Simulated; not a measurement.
## Property card for CsPbI₃

CsPbI3:
Space group Pm-3m (No. 221); a = b = c = 6.3639 Å, α = β = γ = 90.00°

```csv
atom,site,symmetry,x,y,z
Cs,1b,m-3m,0.5000,0.5000,0.5000
Pb,1a,m-3m,0.0000,0.0000,0.0000
I,3d,4/mm.m,0.0000,0.0000,0.5000
```

Space group Pm-3m (No. 221), cubic perovskite; conventional cell a = 6.3639 Å, b = 6.3639 Å, c = 6.3639 Å, α = 90.00°, β = 90.00°, γ = 90.00°.

Method: the unnamed program at the HSE06 level (PAW). The cell and atoms are relaxed at this level. Other levels are named where they apply.

**Cell and energy**

```yaml
volume_per_atom: 51.55 Å³
density: 4.64 g/cm³
```

**Electronic structure**

```yaml
band_gap: 1.91 eV (direct)
valence_band_maximum: at R
conduction_band_minimum: at R
Gap with spin–orbit coupling: 0.54 eV (at the special points and the edges found without it)
```

**Mechanics**

```yaml
Bulk modulus (Birch–Murnaghan fit): 159 kbar
Pressure derivative B′: 4.7
```

**Charges**

```yaml
bader_charges: Cs +0.90, Pb +1.00, I -0.63 e
```

Measured values beside these (the calculation is for a static lattice, so differences also hold thermal and zero-point effects unless the basis says static lattice):

| quantity | measured | HSE06 | basis and source |
|---|---|---|---|
| a (Å) | 6.289 | 6.364 | high temperature; as given in Mikhail O. Nestoklon, Erik Kirstein, Dmitri R. Yakovlev et al., Nano Letters (2023), arXiv:2305.10586 |

This is a known high-temperature phase of the composition, computed here at zero pressure and temperature. The cell keeps a stress of up to 0.3 GPa. Symmetry was held in the HSE06 relaxation; whether a distortion lowers the energy is not shown. The hybrid was solved on a coarse mesh, the path and, where they were found, the r²SCAN edge points; its band edges are the extreme levels among these. Spin–orbit coupling is left out wherever it is not named.

Potentials: the later of the program's two PAW sets.
